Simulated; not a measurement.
# MgSiH2 (triplet): PBE, BLYP, r2SCAN, B97M-V, PBE0, B3LYP over vertical spin and charge gaps, def2-QZVPP

Aim: run MgSiH2 (triplet) with these functionals over vertical spin and charge gaps, and hold them against the top wave-function level at the same points.

Computed with an electronic-structure code, Gaussian basis. Level: def2-QZVPP, all electrons in the functionals.

Plan: PBE, BLYP, r2SCAN, B97M-V, PBE0, B3LYP, at charge 0, triplet; charge 0, singlet; charge 0, quintet; charge 1, doublet; charge 1, quartet.

2 further runs of the same task are left out: 2 set aside as unsound or not needed.

## 1. What is computed

The geometry is a PBE0/def2-TZVP stationary point (not a proven minimum).

4 atoms, charge 0, spin multiplicity 3.

Atoms are counted from 1 here; the program's logs count them from 0.

Bond lengths: Si1–Mg2 2.503 Å, Si1–H3 1.500 Å, Mg2–H4 1.699 Å. Angles: Mg2–Si1–H3 130.3°, Si1–Mg2–H4 174.9°.

No dispersion term is added; B97M-V holds VV10 nonlocal correlation. B3LYP takes the VWN-RPA correlation.

The geometry shown and the zero of energy belong to the point charge 0, triplet. The yardstick, UCCSD(T), and other wave-function levels (R restricted, U unrestricted, valence and pair active spaces) come from earlier runs.

## 2. PBE, charge 0, triplet

in.yaml reads:

```yaml
crystal:
  periodic: [false, false, false]
  atoms:
    - {symbol: Si, position_ang: [0.000000, -0.083222, 1.175157]}
    - {symbol: Mg, position_ang: [0.000000, 0.054627, -1.324126]}
    - {symbol: H, position_ang: [0.000000, 1.006015, 2.206323]}
    - {symbol: H, position_ang: [0.000000, -0.004351, -3.021832]}
basis:
  gaussian: {orbitals: "def2-QZVPP.json"}
magnetization: {spin_polarized: true, initial_magnetization: 2}
hamiltonian: {xc: {name: PBE}}
output: {orbitals: {seedname: orbitals}}
```

The run is started by

```
dft run in.yaml --threads 1 --pin off --events-out ev --progress --plain --max-ram 2393MiB
```

What it wrote, shortened:

```text
Functional definition: PBE
  name "PBE"
  cite "Perdew, Burke & Ernzerhof, Phys. Rev. Lett. 77, 3865 (1996) doi:10.1103/PhysRevLett.77.3865"
  parent pbe
[...]
857 factors; their error is unknown
[...]
mean field -13345.16805936 eV, -490.4258805016 hartree, gradient 1.7e-5 eV, S^2 2.008150; 0 other end points of the search recorded, 0 dependent functions left out
reference -13345.16811246 eV, -490.4258824531 hartree; 15, 13 occupied and 178, 180 virtual orbitals, 857 factors
Total energy: -13345.16811246 eV, -490.4258824531 hartree
```

Wall time 3 s (1 thread of Intel Xeon Platinum 8488C, shared host).

From the report: ⟨S²⟩ of the determinant 2.008 (pure triplet: 2.00).

## 3. PBE, charge 0, singlet

Changes to in.yaml since step 2:

```diff
@@ -9,3 +9,3 @@
   gaussian: {orbitals: "def2-QZVPP.json"}
-magnetization: {spin_polarized: true, initial_magnetization: 2}
+magnetization: {spin_polarized: true, initial_magnetization: 0}
 hamiltonian: {xc: {name: PBE}}
```

The command is unchanged.

What it wrote, shortened:

```text
Functional definition: PBE
  name "PBE"
  cite "Perdew, Burke & Ernzerhof, Phys. Rev. Lett. 77, 3865 (1996) doi:10.1103/PhysRevLett.77.3865"
  parent pbe
[...]
857 factors; their error is unknown
[...]
mean field -13344.99433737 eV, -490.4194963362 hartree, gradient 9.3e-6 eV, S^2 0.926356; 11 other end points of the search recorded, 0 dependent functions left out
reference -13344.99438836 eV, -490.4194982100 hartree; 14, 14 occupied and 179, 179 virtual orbitals, 857 factors
Total energy: -13344.99438836 eV, -490.4194982100 hartree
```

It took 22 s on 1 thread of Intel Xeon Platinum 8488C, shared host; peak memory 0.46 GiB.

From the report: ⟨S²⟩ of the determinant 0.926 (pure singlet: 0.00). The determinant is far from a pure spin state, so its energy mixes those of several spin states (harmless only where they are near-degenerate, as at dissociation).

From charge 0, triplet: +4.0 kcal/mol.

## 4. PBE, charge 0, quintet

Changes to in.yaml since step 3:

```diff
@@ -9,3 +9,3 @@
   gaussian: {orbitals: "def2-QZVPP.json"}
-magnetization: {spin_polarized: true, initial_magnetization: 0}
+magnetization: {spin_polarized: true, initial_magnetization: 4}
 hamiltonian: {xc: {name: PBE}}
```

The command is unchanged.

What it wrote, shortened:

```text
Functional definition: PBE
  name "PBE"
  cite "Perdew, Burke & Ernzerhof, Phys. Rev. Lett. 77, 3865 (1996) doi:10.1103/PhysRevLett.77.3865"
  parent pbe
[...]
857 factors; their error is unknown
[...]
mean field -13340.75648252 eV, -490.2637580432 hartree, gradient 1.2e-5 eV, S^2 6.006045; 12 other end points of the search recorded, 0 dependent functions left out
reference -13340.75654090 eV, -490.2637601885 hartree; 16, 12 occupied and 177, 181 virtual orbitals, 857 factors
Total energy: -13340.75654090 eV, -490.2637601885 hartree
```

It took 23 s on 1 thread of Intel Xeon Platinum 8488C, shared host; peak memory 0.44 GiB.

From the report: ⟨S²⟩ of the determinant 6.006 (pure quintet: 6.00).

From charge 0, triplet: +101.7 kcal/mol.

## 5. PBE, charge 1, doublet

Changes to in.yaml since step 4:

```diff
@@ -9,3 +9,4 @@
   gaussian: {orbitals: "def2-QZVPP.json"}
-magnetization: {spin_polarized: true, initial_magnetization: 4}
+total_charge: 1
+magnetization: {spin_polarized: true, initial_magnetization: 1}
 hamiltonian: {xc: {name: PBE}}
```

Same command.

What it wrote, shortened:

```text
Functional definition: PBE
  name "PBE"
  cite "Perdew, Burke & Ernzerhof, Phys. Rev. Lett. 77, 3865 (1996) doi:10.1103/PhysRevLett.77.3865"
  parent pbe
[...]
857 factors; their error is unknown
[...]
mean field -13337.49995485 eV, -490.1440828585 hartree, gradient 1.2e-5 eV, S^2 0.755807; 10 other end points of the search recorded, 0 dependent functions left out
reference -13337.50000524 eV, -490.1440847102 hartree; 14, 13 occupied and 179, 180 virtual orbitals, 857 factors
Total energy: -13337.50000524 eV, -490.1440847102 hartree
```

Wall time 20 s (1 thread of Intel Xeon Platinum 8488C, shared host); peak memory 0.45 GiB.

From the report: ⟨S²⟩ of the determinant 0.756 (pure doublet: 0.75).

From charge 0, triplet: +176.8 kcal/mol.

## 6. PBE, charge 1, quartet

Changes to in.yaml since step 5:

```diff
@@ -10,3 +10,3 @@
 total_charge: 1
-magnetization: {spin_polarized: true, initial_magnetization: 1}
+magnetization: {spin_polarized: true, initial_magnetization: 3}
 hamiltonian: {xc: {name: PBE}}
```

Same command.

What it wrote, shortened:

```text
Functional definition: PBE
  name "PBE"
  cite "Perdew, Burke & Ernzerhof, Phys. Rev. Lett. 77, 3865 (1996) doi:10.1103/PhysRevLett.77.3865"
  parent pbe
[...]
857 factors; their error is unknown
[...]
mean field -13335.84251895 eV, -490.0831732126 hartree, gradient 3.3e-5 eV, S^2 3.760560; 2 other end points of the search recorded, 0 dependent functions left out
reference -13335.84256834 eV, -490.0831750278 hartree; 15, 12 occupied and 178, 181 virtual orbitals, 857 factors
Total energy: -13335.84256834 eV, -490.0831750278 hartree
```

Wall time 6 s (1 thread of Intel Xeon Platinum 8488C, shared host); peak memory 0.35 GiB.

From the report: ⟨S²⟩ of the determinant 3.761 (pure quartet: 3.75).

From charge 0, triplet: +215.1 kcal/mol.

## 7. BLYP, charge 0, triplet

Changes to in.yaml since step 6:

```diff
@@ -9,5 +9,3 @@
   gaussian: {orbitals: "def2-QZVPP.json"}
-total_charge: 1
-magnetization: {spin_polarized: true, initial_magnetization: 3}
-hamiltonian: {xc: {name: PBE}}
-output: {orbitals: {seedname: orbitals}}
+magnetization: {spin_polarized: true, initial_magnetization: 2}
+hamiltonian: {xc: {name: BLYP}}
```

Same command.

What it wrote, shortened:

```text
Functional definition: BLYP
  name "BLYP"
  cite "Becke, Phys. Rev. A 38, 3098 (1988) doi:10.1103/PhysRevA.38.3098"
  cite "Lee, Yang & Parr, Phys. Rev. B 37, 785 (1988) doi:10.1103/PhysRevB.37.785"
[...]
857 factors; their error is unknown
[...]
mean field -13352.76911118 eV, -490.7052140039 hartree, gradient 2.2e-5 eV, S^2 2.005441; 0 other end points of the search recorded, 0 dependent functions left out
reference -13352.76943621 eV, -490.7052259485 hartree; 15, 13 occupied and 178, 180 virtual orbitals, 857 factors
Total energy: -13352.76943621 eV, -490.7052259485 hartree
```

It took 3.7 s on 1 thread of Intel Xeon Platinum 8488C, shared host.

From the report: ⟨S²⟩ of the determinant 2.005 (pure triplet: 2.00).

## 8. BLYP, charge 0, singlet

Changes to in.yaml since step 7:

```diff
@@ -9,3 +9,3 @@
   gaussian: {orbitals: "def2-QZVPP.json"}
-magnetization: {spin_polarized: true, initial_magnetization: 2}
+magnetization: {spin_polarized: true, initial_magnetization: 0}
 hamiltonian: {xc: {name: BLYP}}
```

The command is unchanged.

What it wrote, shortened:

```text
Functional definition: BLYP
  name "BLYP"
  cite "Becke, Phys. Rev. A 38, 3098 (1988) doi:10.1103/PhysRevA.38.3098"
  cite "Lee, Yang & Parr, Phys. Rev. B 37, 785 (1988) doi:10.1103/PhysRevB.37.785"
[...]
857 factors; their error is unknown
[...]
mean field -13352.68229627 eV, -490.7020236147 hartree, gradient 1.2e-5 eV, S^2 0.893250; 10 other end points of the search recorded, 0 dependent functions left out
reference -13352.68262137 eV, -490.7020355619 hartree; 14, 14 occupied and 179, 179 virtual orbitals, 857 factors
Total energy: -13352.68262137 eV, -490.7020355619 hartree
```

It took 23 s on 1 thread of Intel Xeon Platinum 8488C, shared host; peak memory 0.45 GiB.

From the report: ⟨S²⟩ of the determinant 0.893 (pure singlet: 0.00). The determinant is far from a pure spin state, so its energy mixes those of several spin states (harmless only where they are near-degenerate, as at dissociation).

From charge 0, triplet: +2.0 kcal/mol.

## 9. BLYP, charge 0, quintet

Changes to in.yaml since step 8:

```diff
@@ -9,3 +9,3 @@
   gaussian: {orbitals: "def2-QZVPP.json"}
-magnetization: {spin_polarized: true, initial_magnetization: 0}
+magnetization: {spin_polarized: true, initial_magnetization: 4}
 hamiltonian: {xc: {name: BLYP}}
```

Launched as before.

What it wrote, shortened:

```text
Functional definition: BLYP
  name "BLYP"
  cite "Becke, Phys. Rev. A 38, 3098 (1988) doi:10.1103/PhysRevA.38.3098"
  cite "Lee, Yang & Parr, Phys. Rev. B 37, 785 (1988) doi:10.1103/PhysRevB.37.785"
[...]
857 factors; their error is unknown
[...]
mean field -13348.20865671 eV, -490.5376203935 hartree, gradient 5.6e-6 eV, S^2 6.006796; 10 other end points of the search recorded, 0 dependent functions left out
reference -13348.20898121 eV, -490.5376323183 hartree; 16, 12 occupied and 177, 181 virtual orbitals, 857 factors
Total energy: -13348.20898121 eV, -490.5376323183 hartree
```

It took 21 s on 1 thread of Intel Xeon Platinum 8488C, shared host; peak memory 0.44 GiB.

From the report: ⟨S²⟩ of the determinant 6.007 (pure quintet: 6.00).

From charge 0, triplet: +105.2 kcal/mol.

## 10. BLYP, charge 1, doublet

Changes to in.yaml since step 9:

```diff
@@ -9,3 +9,4 @@
   gaussian: {orbitals: "def2-QZVPP.json"}
-magnetization: {spin_polarized: true, initial_magnetization: 4}
+total_charge: 1
+magnetization: {spin_polarized: true, initial_magnetization: 1}
 hamiltonian: {xc: {name: BLYP}}
```

Same command.

What it wrote, shortened:

```text
Functional definition: BLYP
  name "BLYP"
  cite "Becke, Phys. Rev. A 38, 3098 (1988) doi:10.1103/PhysRevA.38.3098"
  cite "Lee, Yang & Parr, Phys. Rev. B 37, 785 (1988) doi:10.1103/PhysRevB.37.785"
[...]
857 factors; their error is unknown
[...]
mean field -13345.39354531 eV, -490.4341669574 hartree, gradient 1.1e-5 eV, S^2 0.755017; 10 other end points of the search recorded, 0 dependent functions left out
reference -13345.39388218 eV, -490.4341793373 hartree; 14, 13 occupied and 179, 180 virtual orbitals, 857 factors
Total energy: -13345.39388218 eV, -490.4341793373 hartree
```

Wall time 21 s (1 thread of Intel Xeon Platinum 8488C, shared host); peak memory 0.45 GiB.

From the report: ⟨S²⟩ of the determinant 0.755 (pure doublet: 0.75).

From charge 0, triplet: +170.1 kcal/mol.

## 11. BLYP, charge 1, quartet

Changes to in.yaml since step 10:

```diff
@@ -10,3 +10,3 @@
 total_charge: 1
-magnetization: {spin_polarized: true, initial_magnetization: 1}
+magnetization: {spin_polarized: true, initial_magnetization: 3}
 hamiltonian: {xc: {name: BLYP}}
```

Same command.

What it wrote, shortened:

```text
Functional definition: BLYP
  name "BLYP"
  cite "Becke, Phys. Rev. A 38, 3098 (1988) doi:10.1103/PhysRevA.38.3098"
  cite "Lee, Yang & Parr, Phys. Rev. B 37, 785 (1988) doi:10.1103/PhysRevB.37.785"
[...]
857 factors; their error is unknown
[...]
mean field -13343.51612264 eV, -490.3651729471 hartree, gradient 5.4e-5 eV, S^2 3.761297; 2 other end points of the search recorded, 0 dependent functions left out
reference -13343.51644349 eV, -490.3651847379 hartree; 15, 12 occupied and 178, 181 virtual orbitals, 857 factors
Total energy: -13343.51644349 eV, -490.3651847379 hartree
```

Wall time 7 s (1 thread of Intel Xeon Platinum 8488C, shared host); peak memory 0.34 GiB.

From the report: ⟨S²⟩ of the determinant 3.761 (pure quartet: 3.75).

From charge 0, triplet: +213.4 kcal/mol.

## 12. r2SCAN, charge 0, triplet

Changes to in.yaml since step 11:

```diff
@@ -9,4 +9,3 @@
   gaussian: {orbitals: "def2-QZVPP.json"}
-total_charge: 1
-magnetization: {spin_polarized: true, initial_magnetization: 3}
-hamiltonian: {xc: {name: BLYP}}
+magnetization: {spin_polarized: true, initial_magnetization: 2}
+hamiltonian: {xc: {name: r2SCAN}}
```

The command is unchanged.

What it wrote, shortened:

```text
Functional definition: r2SCAN
  name "r2SCAN"
  cite "Furness, Kaplan, Ning, Perdew & Sun, J. Phys. Chem. Lett. 11, 8208 (2020) doi:10.1021/acs.jpclett.0c02405"
  cite "Furness, Kaplan, Ning, Perdew & Sun, J. Phys. Chem. Lett. 11, 9248 (2020) doi:10.1021/acs.jpclett.0c03077"
  parent r2scan
[...]
857 factors; their error is unknown
[...]
mean field -13351.23493140 eV, -490.6488339367 hartree, gradient 4.2e-5 eV, S^2 2.017792; 0 other end points of the search recorded, 0 dependent functions left out
reference -13351.23495459 eV, -490.6488347890 hartree; 15, 13 occupied and 178, 180 virtual orbitals, 857 factors
Total energy: -13351.23495459 eV, -490.6488347890 hartree
```

It took 6.5 s on 1 thread of Intel Xeon Platinum 8488C, shared host; peak memory 0.39 GiB.

From the report: ⟨S²⟩ of the determinant 2.018 (pure triplet: 2.00).

## 13. r2SCAN, charge 0, singlet

Changes to in.yaml since step 12:

```diff
@@ -9,3 +9,3 @@
   gaussian: {orbitals: "def2-QZVPP.json"}
-magnetization: {spin_polarized: true, initial_magnetization: 2}
+magnetization: {spin_polarized: true, initial_magnetization: 0}
 hamiltonian: {xc: {name: r2SCAN}}
```

Same command.

What it wrote, shortened:

```text
Functional definition: r2SCAN
  name "r2SCAN"
  cite "Furness, Kaplan, Ning, Perdew & Sun, J. Phys. Chem. Lett. 11, 8208 (2020) doi:10.1021/acs.jpclett.0c02405"
  cite "Furness, Kaplan, Ning, Perdew & Sun, J. Phys. Chem. Lett. 11, 9248 (2020) doi:10.1021/acs.jpclett.0c03077"
  parent r2scan
[...]
857 factors; their error is unknown
[...]
mean field -13351.08417909 eV, -490.6432938917 hartree, gradient 8.3e-6 eV, S^2 0.975014; 8 other end points of the search recorded, 0 dependent functions left out
reference -13351.08420217 eV, -490.6432947398 hartree; 14, 14 occupied and 179, 179 virtual orbitals, 857 factors
Total energy: -13351.08420217 eV, -490.6432947398 hartree
```

Wall time 39 s (1 thread of Intel Xeon Platinum 8488C, shared host); peak memory 0.48 GiB.

From the report: ⟨S²⟩ of the determinant 0.975 (pure singlet: 0.00). The determinant is far from a pure spin state, so its energy mixes those of several spin states (harmless only where they are near-degenerate, as at dissociation).

From charge 0, triplet: +3.5 kcal/mol.

## 14. r2SCAN, charge 0, quintet

Changes to in.yaml since step 13:

```diff
@@ -9,3 +9,3 @@
   gaussian: {orbitals: "def2-QZVPP.json"}
-magnetization: {spin_polarized: true, initial_magnetization: 0}
+magnetization: {spin_polarized: true, initial_magnetization: 4}
 hamiltonian: {xc: {name: r2SCAN}}
```

Same command.

What it wrote, shortened:

```text
Functional definition: r2SCAN
  name "r2SCAN"
  cite "Furness, Kaplan, Ning, Perdew & Sun, J. Phys. Chem. Lett. 11, 8208 (2020) doi:10.1021/acs.jpclett.0c02405"
  cite "Furness, Kaplan, Ning, Perdew & Sun, J. Phys. Chem. Lett. 11, 9248 (2020) doi:10.1021/acs.jpclett.0c03077"
  parent r2scan
[...]
857 factors; their error is unknown
[...]
mean field -13346.74892034 eV, -490.4839760711 hartree, gradient 1.4e-5 eV, S^2 6.012734; 12 other end points of the search recorded, 0 dependent functions left out
reference -13346.74895214 eV, -490.4839772399 hartree; 16, 12 occupied and 177, 181 virtual orbitals, 857 factors
Total energy: -13346.74895214 eV, -490.4839772399 hartree
```

Wall time 33 s (1 thread of Intel Xeon Platinum 8488C, shared host); peak memory 0.49 GiB.

From the report: ⟨S²⟩ of the determinant 6.013 (pure quintet: 6.00).

From charge 0, triplet: +103.4 kcal/mol.

## 15. r2SCAN, charge 1, doublet

Changes to in.yaml since step 14:

```diff
@@ -9,3 +9,4 @@
   gaussian: {orbitals: "def2-QZVPP.json"}
-magnetization: {spin_polarized: true, initial_magnetization: 4}
+total_charge: 1
+magnetization: {spin_polarized: true, initial_magnetization: 1}
 hamiltonian: {xc: {name: r2SCAN}}
```

Same command.

What it wrote, shortened:

```text
Functional definition: r2SCAN
  name "r2SCAN"
  cite "Furness, Kaplan, Ning, Perdew & Sun, J. Phys. Chem. Lett. 11, 8208 (2020) doi:10.1021/acs.jpclett.0c02405"
  cite "Furness, Kaplan, Ning, Perdew & Sun, J. Phys. Chem. Lett. 11, 9248 (2020) doi:10.1021/acs.jpclett.0c03077"
  parent r2scan
[...]
857 factors; their error is unknown
[...]
mean field -13343.40067267 eV, -490.3609302387 hartree, gradient 1.1e-5 eV, S^2 0.761648; 12 other end points of the search recorded, 0 dependent functions left out
reference -13343.40069256 eV, -490.3609309699 hartree; 14, 13 occupied and 179, 180 virtual orbitals, 857 factors
Total energy: -13343.40069256 eV, -490.3609309699 hartree
```

Run time: 40 s. Hardware: 1 thread of Intel Xeon Platinum 8488C, shared host; peak memory 0.5 GiB.

From the report: ⟨S²⟩ of the determinant 0.762 (pure doublet: 0.75).

From charge 0, triplet: +180.7 kcal/mol.

## 16. r2SCAN, charge 1, quartet

Changes to in.yaml since step 15:

```diff
@@ -10,3 +10,3 @@
 total_charge: 1
-magnetization: {spin_polarized: true, initial_magnetization: 1}
+magnetization: {spin_polarized: true, initial_magnetization: 3}
 hamiltonian: {xc: {name: r2SCAN}}
```

Same command.

What it wrote, shortened:

```text
Functional definition: r2SCAN
  name "r2SCAN"
  cite "Furness, Kaplan, Ning, Perdew & Sun, J. Phys. Chem. Lett. 11, 8208 (2020) doi:10.1021/acs.jpclett.0c02405"
  cite "Furness, Kaplan, Ning, Perdew & Sun, J. Phys. Chem. Lett. 11, 9248 (2020) doi:10.1021/acs.jpclett.0c03077"
  parent r2scan
[...]
857 factors; their error is unknown
[...]
mean field -13341.84728782 eV, -490.3038443984 hartree, gradient 8.9e-5 eV, S^2 3.776077; 1 other end points of the search recorded, 0 dependent functions left out
reference -13341.84730761 eV, -490.3038451259 hartree; 15, 12 occupied and 178, 181 virtual orbitals, 857 factors
Total energy: -13341.84730761 eV, -490.3038451259 hartree
```

Wall time 37 s (1 thread of Intel Xeon Platinum 8488C, shared host); peak memory 0.41 GiB.

From the report: ⟨S²⟩ of the determinant 3.776 (pure quartet: 3.75).

From charge 0, triplet: +216.5 kcal/mol.

## 17. B97M-V, charge 0, triplet

Changes to in.yaml since step 16:

```diff
@@ -9,4 +9,3 @@
   gaussian: {orbitals: "def2-QZVPP.json"}
-total_charge: 1
-magnetization: {spin_polarized: true, initial_magnetization: 3}
-hamiltonian: {xc: {name: r2SCAN}}
+magnetization: {spin_polarized: true, initial_magnetization: 2}
+hamiltonian: {xc: {name: B97M-V}}
```

Same command.

What it wrote, shortened:

```text
Functional definition: B97M-V
  name "B97M-V"
  cite "Mardirossian & Head-Gordon, J. Chem. Phys. 142, 074111 (2015) doi:10.1063/1.4907719"
  cite "Becke, J. Chem. Phys. 107, 8554 (1997) doi:10.1063/1.475007"
  cite "Vydrov & Van Voorhis, J. Chem. Phys. 133, 244103 (2010) doi:10.1063/1.3521275"
  # Of w^i u^j: cxij and so on, Table III.
[...]
  gx(w, u) = cx00 + cx01*u + cx02*u^2 + (cx10 + cx11*u)*w
[...]
  gos(w, u) = cos00 + cos01*u + cos03*u^3 + cos10*w + cos32*w^3*u^2
[...]
      + integral(e_c_pw_mod_opposite_spin*gos(b97_w_opposite, b97_u_opposite)) + vv10(b, c)
857 factors; their error is unknown
[...]
mean field -13349.62869273 eV, -490.5898057544 hartree, gradient 3.5e-5 eV, S^2 2.008247; 0 other end points of the search recorded, 0 dependent functions left out
reference -13349.62877060 eV, -490.5898086160 hartree; 15, 13 occupied and 178, 180 virtual orbitals, 857 factors
Total energy: -13349.62877060 eV, -490.5898086160 hartree
```

It took 10 s on 1 thread of Intel Xeon Platinum 8488C, shared host; peak memory 0.35 GiB.

From the report: ⟨S²⟩ of the determinant 2.008 (pure triplet: 2.00).

## 18. B97M-V, charge 0, singlet

Changes to in.yaml since step 17:

```diff
@@ -9,3 +9,3 @@
   gaussian: {orbitals: "def2-QZVPP.json"}
-magnetization: {spin_polarized: true, initial_magnetization: 2}
+magnetization: {spin_polarized: true, initial_magnetization: 0}
 hamiltonian: {xc: {name: B97M-V}}
```

The command is unchanged.

What it wrote, shortened:

```text
Functional definition: B97M-V
  name "B97M-V"
  cite "Mardirossian & Head-Gordon, J. Chem. Phys. 142, 074111 (2015) doi:10.1063/1.4907719"
  cite "Becke, J. Chem. Phys. 107, 8554 (1997) doi:10.1063/1.475007"
  cite "Vydrov & Van Voorhis, J. Chem. Phys. 133, 244103 (2010) doi:10.1063/1.3521275"
  # Of w^i u^j: cxij and so on, Table III.
[...]
  gx(w, u) = cx00 + cx01*u + cx02*u^2 + (cx10 + cx11*u)*w
[...]
  gos(w, u) = cos00 + cos01*u + cos03*u^3 + cos10*w + cos32*w^3*u^2
[...]
      + integral(e_c_pw_mod_opposite_spin*gos(b97_w_opposite, b97_u_opposite)) + vv10(b, c)
857 factors; their error is unknown
[...]
mean field -13349.39263266 eV, -490.5811307068 hartree, gradient 7.9e-6 eV, S^2 0.860970; 11 other end points of the search recorded, 0 dependent functions left out
reference -13349.39270760 eV, -490.5811334610 hartree; 14, 14 occupied and 179, 179 virtual orbitals, 857 factors
Total energy: -13349.39270760 eV, -490.5811334610 hartree
```

It took 68 s on 1 thread of Intel Xeon Platinum 8488C, shared host; peak memory 0.58 GiB.

From the report: ⟨S²⟩ of the determinant 0.861 (pure singlet: 0.00). The determinant is far from a pure spin state, so its energy mixes those of several spin states (harmless only where they are near-degenerate, as at dissociation).

From charge 0, triplet: +5.4 kcal/mol.

(Continued in part 2 of 2.)
